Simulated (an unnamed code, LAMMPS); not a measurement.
## Tetragonal perovskite BaTiO3 (room-temperature form, which distorts further on cooling), electronic dielectric constant ε∞

Reference value: 5.15 (measured, room temperature, copied from a table, unchecked, long-wavelength limit of the electronic terms of a dispersion formula fitted to measured refractive indices over 0.4-0.7 um; lattice terms left out, mean of the two values across and the one along c; as tabulated in Wemple et al. (1968), doi:10.1016/0022-3697(68)90164-9).

| level (code) | value | cell (Å³/atom) | difference (%) |
|---|---|---|---|
| ionic model vielma2013 (shell model, LAMMPS) | 3.02 | 12.84 | -41 |
| LDA (unnamed code) | 6.37 ± 0.02 | 12.26 | +24 |
| PBE (unnamed code) | 5.81 ± 0.02 | 13.35 | +12.8 |
| PBEsol (unnamed code) | 6.20 ± 0.02 | 12.66 | +20 |
| r²SCAN (unnamed code) | 5.45 ± 0.02 | 12.98 | +5.8 |

Once the reference is moved by up to 10.0 % (a margin picked here for doubts on the reference and the settings, and for temperature and zero-point motion) and values within 1.7 % count as equal, the nearest can be r²SCAN (+5.8 %) or PBE (+12.8 %). By the same margin the farthest can be ionic model vielma2013 (-41 %) or LDA (+24 %).

The measured value isn't corrected to a static lattice, so vibrations enter the comparison. For crystals that are not cubic the mean over three axes is given.  A ± on a computed value is a rough bar: the spread of its extrapolation, a floor set from checks against published values, or a statistical error. Ionic model vielma2013, LDA, PBE, PBEsol, r²SCAN: the relaxation could not lower the start's symmetry, so the cell can be a saddle point above a distorted one. Each level is taken at its own relaxed cell. Cutoffs differ between the levels. The unnamed code's density-functional and Hartree–Fock values are scalar-relativistic unless marked +SOC, with PAW data made under PBE.

Empirical potentials (ionic model vielma2013) are fitted to chosen data: where that held the value shown, agreement is built in, and what lay outside the fit can be far off.

Differences are worked out from the printed values.

The unnamed code is a quantum-chemistry and plane-wave program.
